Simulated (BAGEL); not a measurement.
# HNO (nitroxyl): PBE0/def2-TZVPPD (density fitting with cc-pvqz-jkfit)

What is the energy change on altering one bond length of HNO (nitroxyl) at PBE0/def2-TZVPPD (density fitting with cc-pvqz-jkfit)? 

The calculation is run with BAGEL 1.2.2.

**The experiment to reproduce.**

NIST CCCBDB quotes, for the gas: dipole moment 1.67 D.

How close the calculation comes is told below.

## 1. The structure to begin with

HNO has 3 atoms, charge 0, and is taken as a singlet. As SMILES, `N=O`. The shape is that of a PBE0-D4/def2-TZVP optimisation.

Bond lengths: N1–O2 1.190 Å, N1–H3 1.063 Å. Angles: O2–N1–H3 108.9°.

## 2. The energy at PBE0/def2-TZVPPD (density fitting with cc-pvqz-jkfit)

Input file input.json:

```json
{ "bagel": [

{
  "title": "molecule",
  "basis": "def2-tzvppd.json",
  "df_basis": "cc-pvqz-jkfit",
  "angstrom": "true",
  "geometry": [
    { "atom": "N", "xyz": [   -0.283700,    0.312790,   -0.117160 ] },
    { "atom": "O", "xyz": [    0.755300,    0.397200,    0.456500 ] },
    { "atom": "H", "xyz": [   -0.471600,   -0.709980,   -0.339350 ] }
  ]
},
{
  "title": "ks",
  "xc_func": "pbe0"
},
{
  "title": "print",
  "file": "orbitals.molden",
  "orbitals": "true"
}

]}
```

The basis set def2-TZVPPD is read from a file made from the Basis Set Exchange's data (not shown).

On the command line:

```sh
$ BAGEL_NUM_THREADS=1 BAGEL input.json > input.out
```

The program printed:

```text
* using 1 threads per process

  ===============================================================
  ===============================================================

  *** Geometry ***

  { "atom" : "N", "xyz" : [     -0.536115,      0.591087,     -0.221400 ] },
  { "atom" : "O", "xyz" : [      1.427310,      0.750599,      0.862660 ] },
  { "atom" : "H", "xyz" : [     -0.891195,     -1.341668,     -0.641279 ] },

  Number of auxiliary basis functions:      263

  Since a DF basis is specified, we compute 2- and 3-index integrals:
    o Being stored without compression. Storage requirement is 0.019 GB

  Number of basis functions:       94
  Number of electrons      :       16

    * METHOD: MOLECULE                             0.08

  *** Kohn-Sham DFT ***

    * Removing 3608 points whose weight is below 1.00e-10
    * Grid points: 41110

  === Nuclear Repulsion ===
    30.6971917102

       - DIIS with orbital gradients will be used.

  === KS iteration (pbe0 / def2-tzvppd.json) ===
      0       -111.69178662          0.17839307           0.11
      1       -109.72755243          0.16485967           0.09
      2       -116.77475111          0.19406032           0.08
      3       -129.13920526          0.06762735           0.08
      4       -129.71839357          0.05206838           0.08
      5       -130.28123654          0.02183451           0.08
      6       -130.37003560          0.00911909           0.08
      7       -130.38721188          0.00135821           0.08
      8       -130.38761678          0.00015988           0.08
      9       -130.38762076          0.00005375           0.08
     10       -130.38762132          0.00000684           0.08
     11       -130.38762133          0.00000144           0.08
     12       -130.38762134          0.00000066           0.08
     13       -130.38762134          0.00000003           0.08
     14       -130.38762134          0.00000001           0.08
    * SCF iteration converged.

    * Permanent dipole moment:
           (    0.238810,     0.562301,     0.195679) a.u.

    * METHOD: KS                                   1.42

    * METHOD: PRINT                                0.02

  ===============================================================
```

Wall time 1.6 s (1 thread of Arm Neoverse V1, shared host); peak memory 0.21 GiB.

## 3. The distorted shape, same level

Input file calc.json:

```json
{ "bagel" : [

{
  "title" : "molecule",
  "basis" : "def2-tzvppd.json",
  "df_basis" : "cc-pvqz-jkfit",
  "angstrom" : true,
  "geometry" : [
    { "atom" : "N", "xyz" : [      -0.227324,       0.619652,      -0.050496 ] },
    { "atom" : "O", "xyz" : [       0.811676,       0.704062,       0.523164 ] },
    { "atom" : "H", "xyz" : [      -0.471600,      -0.709980,      -0.339350 ] }
  ]
},

{
  "title" : "ks",
  "xc_func" : "pbe0"
},

{
  "title" : "print",
  "file" : "orbitals.molden",
  "orbitals" : true
}

]}
```

The basis set def2-TZVPPD is read from a file made from the Basis Set Exchange's data (not shown).

On the command line:

```sh
$ BAGEL_NUM_THREADS=1 BAGEL calc.json > calc.out
```

The program printed:

```text
* using 1 threads per process

  ===============================================================
  ===============================================================

  *** Geometry ***

  { "atom" : "N", "xyz" : [     -0.429580,      1.170973,     -0.095424 ] },
  { "atom" : "O", "xyz" : [      1.533845,      1.330484,      0.988637 ] },
  { "atom" : "H", "xyz" : [     -0.891195,     -1.341668,     -0.641279 ] },

  Number of auxiliary basis functions:      263

  Since a DF basis is specified, we compute 2- and 3-index integrals:
    o Being stored without compression. Storage requirement is 0.019 GB

  Number of basis functions:       94
  Number of electrons      :       16

    * METHOD: MOLECULE                             0.08

  *** Kohn-Sham DFT ***

    * Removing 3268 points whose weight is below 1.00e-10
    * Grid points: 41450

  === Nuclear Repulsion ===
    29.6057117675

       - DIIS with orbital gradients will be used.

  === KS iteration (pbe0 / def2-tzvppd.json) ===
      0       -111.67887664          0.17328713           0.10
      1       -108.15605920          0.14837024           0.09
      2       -116.99365744          0.17736298           0.08
      3       -128.59248182          0.06900843           0.08
      4       -129.52508473          0.05578887           0.08
      5       -130.25282827          0.02018627           0.08
      6       -130.21331236          0.02545006           0.08
      7       -130.35059064          0.00625585           0.08
      8       -130.35949702          0.00103106           0.08
      9       -130.35978659          0.00018313           0.08
     10       -130.35979353          0.00002779           0.08
     11       -130.35979374          0.00000604           0.08
     12       -130.35979375          0.00000095           0.08
     13       -130.35979375          0.00000048           0.08
     14       -130.35979375          0.00000015           0.08
     15       -130.35979375          0.00000005           0.08
     16       -130.35979375          0.00000003           0.08
     17       -130.35979375          0.00000001           0.08
    * SCF iteration converged.

    * Permanent dipole moment:
           (    0.101139,     0.277292,     0.087475) a.u.

    * METHOD: KS                                   1.65

    * METHOD: PRINT                                0.02

  ===============================================================
```

Wall time 1.9 s (1 thread of Arm Neoverse V1, shared host); peak memory 0.21 GiB.

## 4. What came out

Level: PBE0/def2-TZVPPD (density fitting with cc-pvqz-jkfit).

```
                                                         quantity          value
                                        first shape: total energy  -130.38762 Eh
                                       first shape: dipole moment         1.63 D
                                         first shape: HOMO energy       -7.12 eV
                                         first shape: LUMO energy       -2.82 eV
                                       first shape: HOMO–LUMO gap        4.29 eV
                                    distorted shape: total energy  -130.35979 Eh
                                   distorted shape: dipole moment         0.78 D
                                     distorted shape: HOMO energy       -7.23 eV
                                     distorted shape: LUMO energy       -3.03 eV
                                   distorted shape: HOMO–LUMO gap        4.20 eV
energy change with the N1–H3 bond stretched from 1.063 to 1.382 Å       0.757 eV
```

In words: With the N1–H3 bond stretched from 1.063 to 1.382 Å the energy rises by 0.76 eV (17.5 kcal/mol). The measured dipole moment is 1.67 D (NIST CCCBDB); the computed value is 0.04 D (2.4 %) too low.
